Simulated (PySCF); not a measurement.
**S2: from the state search to spectroscopic constants**

One job finds the state of S2, follows it along the bond with each method and fits the curves.

Program: PySCF 2.14.0. Level of theory: S x2c-TZVPPall, spin-free X2C with a Gaussian nucleus. These are calculated values, not measurements.

**The experiment to reproduce.**

Huber and Herzberg, Constants of Diatomic Molecules, 1979 reports, for the gas: bond length Re 1.8892 Å; harmonic wavenumber ωe 725.65 cm⁻¹.

The runs below are set against these values where they give the same quantity.

## 1. The job

A driver script around PySCF takes these settings:

```
atoms                         : S, S
charge                        : 0
basis                         : S x2c-TZVPPall
Hamiltonian                   : spin-free X2C with a Gaussian nucleus
basis functions               : 84
electrons treated             : 32
masses in u                   : 31.9721, 31.9721
levels                        : PBE0, PBE, r²SCAN, r²SCANh, revPBE, M06-2X, B97-3, LC-ωPBE, HF, MP2, SCS-MP2, CCSD, CCSD(T)
grid                          : 80 radial by 434 angular points
occupations                   : held fixed by the projection of orbital angular momentum
dissociation limit            : S + S, each in its ground configuration
starting distance in angstrom : 1.970
values of 2S to try           : 0, 2, 4
```

Command:

```bash
$ OMP_NUM_THREADS=1 python dia.py task.json out
```

After the search, every level is run at each distance in turn; below they are sorted by level.

## 2. Search for the lowest state

At the starting distance of 1.970 Å the search finds these solutions (others can lie among them):

| 2Ms+1 | unpaired | term | E (eV) | ⟨S²⟩ | ⟨Lz²⟩ |
| --- | --- | --- | --- | --- | --- |
| 3 | π ↑↑ | ³Σ⁻ | 0.00 | 2.01 | 0.00 |
| 1 | π ↑↓ | not assigned | 0.23 | 1.01 | 2.03 |
| 1 | none | not assigned | 1.07 | 0.00 | 2.01 |
| 3 | π ↑↑ | not assigned | 2.90 | 2.01 | 2.02 |
| 3 | σ ↑, π ↑ | ³Π | 4.43 | 2.01 | 1.01 |
| 3 | σ ↑, π ↑ | ³Π | 4.45 | 2.01 | 1.01 |
| 1 | σ ↓, π ↑ | not assigned | 4.70 | 1.01 | 1.01 |
| 1 | σ ↓, π ↑ | not assigned | 4.77 | 1.02 | 1.01 |
| 5 | σ ↑, π ↑↑↑ | ⁵Π | 5.76 | 6.01 | 1.01 |
| 3 | σ ↑, π ↑↑↓ | not assigned | 6.38 | 3.02 | 3.04 |

10 of 14 solutions are listed, lowest first.

A term symbol stands only where ⟨S²⟩ and ⟨Lz²⟩ are near those of a pure state; g and u labels are left off.

The most promising solutions are followed along the bond (rough minima from three points):

| 2Ms+1 | unpaired | R at minimum (Å) | energy at minimum (eV) |
| --- | --- | --- | --- |
| 3 | π ↑↑ | 1.89 | 0.00 |
| 1 | π ↑↓ | 1.89 | 0.23 |
| 1 | none | 1.89 | 1.08 |
| 5 | σ ↑, π ↑↑↑ | not bracketed | ≤ 4.82 |

The search made 16 SCF attempts at the starting distance; with the short scans it took 32 s of wall time (1 thread, shared host).

## 3. The PBE0 curve of the state that the search chose

State followed: ³Σg⁻ (triplet), unpaired electrons π ↑↑. The scan is laid around 1.889 Å.

Log of the SCF at 1.889 Å:

```text
******** <class 'pyscf.dft.uks_symm.SymAdaptedUKS'> ********
method = SymAdaptedUKS
initial guess = minao
damping factor = 0
level_shift factor = 0
DIIS = <class 'pyscf.scf.diis.CDIIS'>
diis_start_cycle = 1
diis_space = 10
diis_damp = 0
SCF conv_tol = 1e-09
SCF conv_tol_grad = None
SCF max_cycles = 60
direct_scf = False
max_memory 2100 MB (current use 569 MB)
number electrons alpha = 17  beta = 15
XC library pyscf.dft.libxc version 7.0.0
    S. Lehtola, C. Steigemann, M. J.T. Oliveira, and M. A.L. Marques.,  SoftwareX 7, 1–5 (2018)
XC functionals = PBE0
    C. Adamo and V. Barone.,  J. Chem. Phys. 110, 6158 (1999)
    M. Ernzerhof and G. E. Scuseria.,  J. Chem. Phys. 110, 5029 (1999)
small_rho_cutoff = 0
Overwritten attributes  get_jk get_occ get_k get_hcore get_j  of <class 'pyscf.dft.uks_symm.SymAdaptedUKS'>
Set gradient conv threshold to 3.16228e-05
init E= -798.272911000322
cycle= 1 E= -798.297173434309  delta_E= -0.0243  |g|= 0.0311  |ddm|= 0.0765
cycle= 2 E= -798.297227694752  delta_E= -5.43e-05  |g|= 0.0321  |ddm|= 0.0445
cycle= 3 E= -798.297670568552  delta_E= -0.000443  |g|= 0.00154  |ddm|= 0.0215
cycle= 4 E= -798.297671283277  delta_E= -7.15e-07  |g|= 0.000244  |ddm|= 0.000892
cycle= 5 E= -798.29767131908  delta_E= -3.58e-08  |g|= 6.73e-05  |ddm|= 0.000344
cycle= 6 E= -798.297671322091  delta_E= -3.01e-09  |g|= 1e-05  |ddm|= 7.87e-05
cycle= 7 E= -798.297671322165  delta_E= -7.49e-11  |g|= 6.38e-06  |ddm|= 1.63e-05
Extra cycle  E= -798.297671322082  delta_E= 8.36e-11  |g|= 1.34e-05  |ddm|= 1.65e-05
converged SCF energy = -798.297671322082  <S^2> = 2.01114  2S+1 = 3.0074175
```

Points of the scan, energies from the lowest:

| R (Å) | E (eV) | Mayer bond order | ⟨S²⟩ | HOMO (eV) | LUMO (eV) |
| --- | --- | --- | --- | --- | --- |
| 1.6245 | 1.7982 | 2.19 | 2.01 | -6.14 | -2.52 |
| 1.7001 | 0.7963 | 2.15 | 2.01 | -6.42 | -2.81 |
| 1.7757 | 0.2482 | 2.12 | 2.01 | -6.68 | -3.09 |
| 1.8323 | 0.0547 | 2.11 | 2.01 | -6.86 | -3.29 |
| 1.8890 | 0.0000 | 2.09 | 2.01 | -7.03 | -3.48 |
| 1.9457 | 0.0516 | 2.08 | 2.01 | -7.20 | -3.66 |
| 2.0212 | 0.2417 | 2.07 | 2.01 | -7.39 | -3.88 |
| 2.1157 | 0.6117 | 2.05 | 2.01 | -7.62 | -4.14 |
| 2.2290 | 1.1674 | 2.04 | 2.01 | -7.85 | -4.41 |
| 2.3801 | 1.9858 | 2.03 | 2.01 | -7.93 | -4.72 |

The fit gives Re = 1.887 Å, ωe = 751 cm⁻¹, ωexe = 2.44 cm⁻¹, αe = 0.00142 cm⁻¹, Be = 0.2961 cm⁻¹, De = 4.62 eV.

Orbitals nearest the gap at 1.889 Å:

| spin | orbital | ε (eV) | filled | made of |
| --- | --- | --- | --- | --- |
| β | σg | -22.77 | yes | s 84 %, p 13 % |
| β | σu | -16.14 | yes | s 89 %, p 11 % |
| α | σg | -11.25 | yes | p 86 %, s 12 % |
| α | πu | -10.73 | yes | p 98 % |
| α | πu | -10.73 | yes | p 98 % |
| β | σg | -10.58 | yes | p 83 %, s 15 % |
| β | πu | -9.26 | yes | p 95 % |
| β | πu | -9.26 | yes | p 95 % |
| α | πg | -7.03 | yes | p 97 % |
| α | πg | -7.03 | yes | p 97 % |
| β | πg | -3.48 | no | p 98 % |
| β | πg | -3.48 | no | p 98 % |
| α | σu | 0.00 | no | p 100 % |
| α | σg | 5.09 | no | d 48 %, p 45 % |

Polarisability there: 53.1 bohr³ along the bond, 21.1 across it. Without diffuse functions these come out too small, above all across the bond.

## 4. Orbitals, density and potential

The fields below are evaluated on a grid from the run's orbitals.

Frontier orbitals at PBE0 (alpha spin), with the share of their density that lies nearest to each atom:

| orbital | energy (eV) | lies on |
| --- | --- | --- |
| HOMO | -7.03 | S1, S2 about 50 % each |
| LUMO | 0.00 | S1, S2 about 50 % each |

ELF in a plane through or near 2 of the atoms.

Ten even steps from '0' (0.00) to '9' (0.92):
```
0000000000000000000000000000
0000000011000000001100000000
0000001233211001123321000000
0000024566532112356654200000
0000135677643123467765310000
0000257899875335789987520000
0001368999987557899998631000
0001379997567777657998731000
0001479952313883232599741000
0001478827932871556188741000
0001478827932871556188741000
0001479952213883221599741000
0001379997567777657998731000
0001368999987557899998631000
0000257899875335789987520000
0000135677643123467765310000
0000024566532112356654200000
0000001233211001123321000000
0000000011000000001100000000
0000000000000000000000000000
```
The map spans 7.1 Å across and 5.2 Å up, centred on the molecule. Atoms in the plane (x, y in Å): S1 (-0.9, 0.0), S2 (0.9, 0.0).

On the surface of density 0.002 e/bohr³ the electrostatic potential runs, from the 1st to the 99th percentile, from 0.07 to 0.72 V.

The spin density lies nearest to S1, S2 about 50 % each.

## 5. Excited determinants

State 2: Ms = 0 determinant of mixed spin (⟨S²⟩ = 1.01), unpaired electrons π ↑↓, an excited solution.

Output of the SCF at 1.889 Å:

```text
[... 13 set-up lines left out, the same as in an earlier log ...]
max_memory 2100 MB (current use 635 MB)
number electrons alpha = 16  beta = 16
[... 7 set-up lines left out, the same as in an earlier log ...]
init E= -798.264132322561
cycle= 1 E= -798.2886338476  delta_E= -0.0245  |g|= 0.0309  |ddm|= 0.0765
cycle= 2 E= -798.288685144896  delta_E= -5.13e-05  |g|= 0.032  |ddm|= 0.044
cycle= 3 E= -798.289124336796  delta_E= -0.000439  |g|= 0.00164  |ddm|= 0.0214
cycle= 4 E= -798.289124675208  delta_E= -3.38e-07  |g|= 0.000979  |ddm|= 0.00151
cycle= 5 E= -798.289125139349  delta_E= -4.64e-07  |g|= 0.000452  |ddm|= 0.00116
cycle= 6 E= -798.289125264929  delta_E= -1.26e-07  |g|= 4.89e-05  |ddm|= 0.000406
cycle= 7 E= -798.289125266478  delta_E= -1.55e-09  |g|= 6.99e-06  |ddm|= 5.4e-05
cycle= 8 E= -798.28912526652  delta_E= -4.2e-11  |g|= 1.21e-06  |ddm|= 9.21e-06
Extra cycle  E= -798.289125266521  delta_E= -4.55e-13  |g|= 7.38e-07  |ddm|= 1.79e-06
converged SCF energy = -798.289125266521  <S^2> = 1.0125499  2S+1 = 2.2472649
```

Re = 1.888 Å, ωe = 749 cm⁻¹; the determinant mixes terms (⟨S²⟩ = 1.01, ⟨Lz²⟩ = 2.03), so these belong to no real state. Its minimum lies 0.23 eV above that of the lowest state.

State 3: singlet, one real π or δ orbital doubly filled (a mixture of terms), an excited solution.

Log of the SCF at 1.889 Å:

```text
[... 22 set-up lines left out, the same as in an earlier log ...]
init E= -798.231947629758
cycle= 1 E= -798.257571958753  delta_E= -0.0256  |g|= 0.0306  |ddm|= 0.0775
cycle= 2 E= -798.257615277174  delta_E= -4.33e-05  |g|= 0.0318  |ddm|= 0.0435
cycle= 3 E= -798.258048217076  delta_E= -0.000433  |g|= 0.0015  |ddm|= 0.0213
cycle= 4 E= -798.25804879858  delta_E= -5.82e-07  |g|= 0.000236  |ddm|= 0.000806
cycle= 5 E= -798.258048821607  delta_E= -2.3e-08  |g|= 6.51e-05  |ddm|= 0.00032
cycle= 6 E= -798.258048820678  delta_E= 9.29e-10  |g|= 7.32e-05  |ddm|= 0.000107
cycle= 7 E= -798.258048824021  delta_E= -3.34e-09  |g|= 3.23e-06  |ddm|= 6.14e-05
cycle= 8 E= -798.258048824026  delta_E= -4.77e-12  |g|= 2.04e-07  |ddm|= 3.57e-06
Extra cycle  E= -798.258048824026  delta_E= -3.41e-13  |g|= 1.5e-07  |ddm|= 4.38e-07
converged SCF energy = -798.258048824026  <S^2> = -1.4210855e-14  2S+1 = 1
```

Re = 1.890 Å, ωe = 746 cm⁻¹; the determinant mixes terms (⟨S²⟩ = 0.00, ⟨Lz²⟩ = 2.01), so these belong to no real state. Its minimum lies 1.08 eV above that of the lowest state.

State 4: ⁵Πg (quintet), unpaired electrons σ ↑, π ↑↑↑, an excited solution.

The SCF at the reference distance, 1.889 Å, printed:

```text
[... 14 set-up lines left out, the same as in an earlier log ...]
number electrons alpha = 18  beta = 14
[... 7 set-up lines left out, the same as in an earlier log ...]
init E= -798.051408019734
cycle= 1 E= -798.051198682694  delta_E= 0.000209  |g|= 0.026  |ddm|= 0.735
cycle= 2 E= -798.051367797404  delta_E= -0.000169  |g|= 0.0236  |ddm|= 0.281
cycle= 3 E= -798.051602465682  delta_E= -0.000235  |g|= 0.00178  |ddm|= 0.0603
cycle= 4 E= -798.05160440822  delta_E= -1.94e-06  |g|= 0.000668  |ddm|= 0.00361
cycle= 5 E= -798.05160466615  delta_E= -2.58e-07  |g|= 0.00014  |ddm|= 0.00425
cycle= 6 E= -798.051604689088  delta_E= -2.29e-08  |g|= 2.89e-05  |ddm|= 0.00152
cycle= 7 E= -798.051604689698  delta_E= -6.11e-10  |g|= 3.44e-06  |ddm|= 7.27e-05
Extra cycle  E= -798.051604689708  delta_E= -9.09e-12  |g|= 2.05e-06  |ddm|= 6.35e-06
converged SCF energy = -798.051604689708  <S^2> = 6.0071515  2S+1 = 5.0028598
```

Re = 2.544 Å, ωe = 305 cm⁻¹, ωexe = 1.61 cm⁻¹, αe = 0.00106 cm⁻¹, Be = 0.1630 cm⁻¹. Its minimum lies 4.02 eV above that of the lowest state.

Energy (eV) from the lowest point of the lowest state:

```csv
R (Å),lowest,state 2,state 3,state 4
1.625,1.798,2.039,2.898,11.912
1.700,0.796,1.035,1.890,9.891
1.776,0.248,0.484,1.336,8.352
1.832,0.055,0.289,1.138,7.442
1.889,0.000,0.233,1.078,6.696
1.946,0.052,0.282,1.124,6.086
2.021,0.242,0.470,1.307,5.446
2.116,0.612,0.837,1.668,4.866
2.229,1.167,1.388,2.212,4.416
2.380,1.986,2.202,3.016,4.107
```

## 6. PBE

Log of the SCF at 1.889 Å:

```text
[... 17 set-up lines left out, the same as in an earlier log ...]
XC functionals = PBE
    J. P. Perdew, K. Burke, and M. Ernzerhof.,  Phys. Rev. Lett. 77, 3865 (1996)
    J. P. Perdew, K. Burke, and M. Ernzerhof.,  Phys. Rev. Lett. 78, 1396 (1997)
    J. P. Perdew, K. Burke, and M. Ernzerhof.,  Phys. Rev. Lett. 77, 3865 (1996)
    J. P. Perdew, K. Burke, and M. Ernzerhof.,  Phys. Rev. Lett. 78, 1396 (1997)
[... 2 set-up lines left out, the same as in an earlier log ...]
init E= -798.244316800469
cycle= 1 E= -798.246165492975  delta_E= -0.00185  |g|= 0.00689  |ddm|= 0.0581
cycle= 2 E= -798.246185559139  delta_E= -2.01e-05  |g|= 0.00284  |ddm|= 0.0133
cycle= 3 E= -798.246189392115  delta_E= -3.83e-06  |g|= 0.00133  |ddm|= 0.00514
cycle= 4 E= -798.246189537437  delta_E= -1.45e-07  |g|= 0.000856  |ddm|= 0.00146
cycle= 5 E= -798.246189733649  delta_E= -1.96e-07  |g|= 0.000655  |ddm|= 0.00122
cycle= 6 E= -798.246190000132  delta_E= -2.66e-07  |g|= 0.000133  |ddm|= 0.000587
cycle= 7 E= -798.24619000885  delta_E= -8.72e-09  |g|= 7.82e-06  |ddm|= 0.000107
cycle= 8 E= -798.246190008882  delta_E= -3.18e-11  |g|= 7.28e-07  |ddm|= 6.72e-06
Extra cycle  E= -798.246190008882  delta_E= 2.27e-13  |g|= 7.81e-07  |ddm|= 1.31e-06
converged SCF energy = -798.246190008882  <S^2> = 2.0045956  2S+1 = 3.0030622
```

Re = 1.913 Å, ωe = 701 cm⁻¹, ωexe = 2.54 cm⁻¹, αe = 0.00151 cm⁻¹, Be = 0.2882 cm⁻¹, De = 4.99 eV. 15 s of CPU time for 12 points, integrals apart.

## 7. r²SCAN (meta-GGA)

The SCF at the reference distance, 1.889 Å, printed:

```text
[... 17 set-up lines left out, the same as in an earlier log ...]
XC functionals = R2SCAN
    J. W. Furness, A. D. Kaplan, J. Ning, J. P. Perdew, and J. Sun.,  J. Phys. Chem. Lett. 11, 8208-8215 (2020)
    J. W. Furness, A. D. Kaplan, J. Ning, J. P. Perdew, and J. Sun.,  J. Phys. Chem. Lett. 11, 9248-9248 (2020)
    J. W. Furness, A. D. Kaplan, J. Ning, J. P. Perdew, and J. Sun.,  J. Phys. Chem. Lett. 11, 8208-8215 (2020)
    J. W. Furness, A. D. Kaplan, J. Ning, J. P. Perdew, and J. Sun.,  J. Phys. Chem. Lett. 11, 9248-9248 (2020)
[... 2 set-up lines left out, the same as in an earlier log ...]
init E= -798.520914539987
cycle= 1 E= -798.521556250687  delta_E= -0.000642  |g|= 0.00756  |ddm|= 0.0774
cycle= 2 E= -798.521557683153  delta_E= -1.43e-06  |g|= 0.00564  |ddm|= 0.00898
cycle= 3 E= -798.521571074438  delta_E= -1.34e-05  |g|= 0.00172  |ddm|= 0.00513
cycle= 4 E= -798.521572174021  delta_E= -1.1e-06  |g|= 0.000295  |ddm|= 0.00119
cycle= 5 E= -798.521572042586  delta_E= 1.31e-07  |g|= 0.000545  |ddm|= 0.000681
cycle= 6 E= -798.521572235986  delta_E= -1.93e-07  |g|= 2.3e-05  |ddm|= 0.000467
cycle= 7 E= -798.5215722363  delta_E= -3.14e-10  |g|= 4.37e-06  |ddm|= 3.19e-05
Extra cycle  E= -798.521572236306  delta_E= -5.68e-12  |g|= 3.07e-06  |ddm|= 8.58e-06
converged SCF energy = -798.521572236306  <S^2> = 2.010763  2S+1 = 3.0071668
```

Re = 1.897 Å, ωe = 729 cm⁻¹, ωexe = 2.52 cm⁻¹, αe = 0.00148 cm⁻¹, Be = 0.2930 cm⁻¹, De = 4.81 eV.

(Part 1 of 2 ends here.)
